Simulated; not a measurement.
Rock-salt CaTe, treated with LDA (plane waves, PAW).

Settings: plane-wave cutoff 520 eV, 10×10×10 k mesh, Fermi–Dirac smearing 0.01 eV, scalar-relativistic PAW data made under PBE.

Pressure at four volumes; x = ln(V/29.920 Å³). One pressure is withheld.

| V (Å³/atom) | x | P (GPa) |
|---|---|---|
| 28.125 | -0.0619 | ? |
| 28.724 | -0.0408 | 1.96 |
| 29.920 | 0.0000 | -0.01 |
| 31.716 | 0.0583 | -2.31 |

Problem. Pass a parabola P(x) through the three rows shown, estimate the bulk modulus and its pressure derivative near zero pressure, and predict the withheld pressure.

Solution. Slopes between the rows: (-0.01 − (1.96))/(0.0000 − (-0.0408)) = -48.28 and (-2.31 − (-0.01))/(0.0583 − (0.0000)) = -39.45 GPa. Their difference over the span 0.0991 is c = 8.83/0.0991 = 89.1 GPa, so P(x) = 1.96 + (-48.28)(x − (-0.0408)) + 89.1 (x − (-0.0408))(x − (0.0000)). At the middle row B = −dP/dx = −[-48.28 + 89.1 × 0.0408] = 44.6 GPa, and B′ = dB/dP = 2c/B = 4.0. At x = -0.0619 the parabola gives 3.10 GPa; the run gives 3.11 GPa. The Birch–Murnaghan fit to the energies at all volumes has B0 = 44.5 GPa and B′ = 4.1.

Measured, for comparison: bulk modulus 41.8 GPa (temperature not stated, no zero-point or thermal correction; as tabulated in Roshan et al. (2021), arXiv:2110.13857). Computed (rounded) less measured: bulk modulus +6 %. A static lattice is as a rule a little smaller and stiffer than an uncorrected measurement, which narrows the difference in the bulk modulus and would widen misses of the other sign.

Spin–orbit coupling is not included.

The program is a first-principles code.
